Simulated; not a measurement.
P:
```yaml
crystal:
  lattice:
    - [1.65907, -5.15145, 0.00000]
    - [1.65907, 5.15145, 0.00000]
    - [0.00000, 0.00000, 4.19309]
  atoms:
    - { symbol: P, position: [0.39479, 0.60521, 0.57279] }
    - { symbol: P, position: [0.60521, 0.39479, 0.42721] }
    - { symbol: P, position: [0.89479, 0.10521, 0.92721] }
    - { symbol: P, position: [0.10521, 0.89479, 0.07279] }
```

Relaxed with PBEsol. Special points in fractions of this cell's reciprocal vectors: Γ (0.000, 0.000, 0.000); Y (-0.500, 0.500, 0.000); C0 (-0.276, 0.724, 0.000); Σ0 (0.276, 0.276, 0.000); Z (0.000, 0.000, 0.500); A0 (0.276, 0.276, 0.500); E0 (-0.276, 0.724, 0.500); T (-0.500, 0.500, 0.500); S (0.000, 0.500, 0.000); R (0.000, 0.500, 0.500).

Task: List the band energies nearest the Fermi level at these points for the unnamed program at the PBEsol level (PAW).

Result: In eV from the Fermi level; about four levels below and three above (degenerate sets whole), none deeper than 8.9 eV; points with the same levels are listed once.

| k | below | above |
|---|---|---|
| Γ | -4.03 -2.88 -2.58 -1.31 | 0.96 1.17 1.89 |
| Y | -4.29 -2.13 -1.81 -0.41 | 0.52 0.59 2.41 |
| C0 | -3.63 -3.17 -2.81 -2.12 | 0.56 0.67 1.15 |
| Z | -3.04 -3.04 -0.89 -0.89 | 1.48 1.48 2.29 2.29 |
| A0 | -4.70 -4.70 -2.07 -2.07 | 1.99 1.99 4.03 4.03 |
| T | -2.45 -2.45 -1.27 -1.27 | 1.30 1.30 2.67 2.67 |
| S | -3.20 -3.20 -2.62 -2.62 | 0.79 0.79 1.02 1.02 |
| R | -5.72 -5.72 -2.06 -2.06 | 1.56 1.56 4.63 4.63 |

Space group Cmce (black phosphorus). Symmetry was held in the PBEsol relaxation. A crystal of weakly bound layers computed without a dispersion correction: the cell and the soft elastic constants depend strongly on that. The measured gap is 0.35 eV (temperature not stated; as given in arXiv:1807.05623), which this level misses. The Fermi level of a semimetal is unsure by some 0.05 eV on such meshes.

Potentials: the earlier of the program's two PAW sets. The files were generated under PBE; for other functionals the program regenerates the frozen cores, and for LDA and PBEsol the local potential too.
